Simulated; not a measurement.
With plane-wave PAW PBEsol, Fe in the bcc (W type) structure (Im-3m) relaxes to a = 2.785 Å.

Electronic character: metallic (no gap). The magnetic state found is ferromagnetic. The net moment is 2.08 μB per atom.

The bulk modulus is 224 GPa. The relaxed-ion elastic constants in GPa are C11 = 324, C12 = 176, C44 = 137. The elastic constants imply a Debye temperature near 531 K.

Measured, for comparison: a (Å) 2.853 [static lattice; 0 K; as given in Daniel Mejia-Rodriguez, S. B. Trickey, Physical review. B. (2018), arXiv:1807.09216] against 2.785; B₀ (GPa) 174 [static lattice; 0 K; as given in H. Levämäki, M. P. J. Punkkinen, K. Kokko et al., Physical Review B (2014), arXiv:1402.3671] against 224; C11 (GPa) 243 [0 K or low temperature; 4 K; as given in Xianwei Sha, R. E. Cohen, Physical Review B (2006), arXiv:cond-mat/0612308] against 324. The calculation is for a static lattice.

Symmetry was held in the PBEsol relaxation. The final state is ferromagnetic, chosen from 3 collinear starts compared on coarse meshes (ties went to the first, and starts can fall back to one state), not a proven ground state. Textbook magnetic order: ferromagnetic. As this level gives no gap, shear constants depend on the k-mesh and smearing (Fermi–Dirac, 0.1 eV here). On the denser mesh and wider smearing of the elastic run this cell carries a stress of 0.4 GPa.

Potentials: the earlier of the program's two PAW sets. The files were generated under PBE; for other functionals the program regenerates the frozen cores, and for LDA and PBEsol the local potential too.
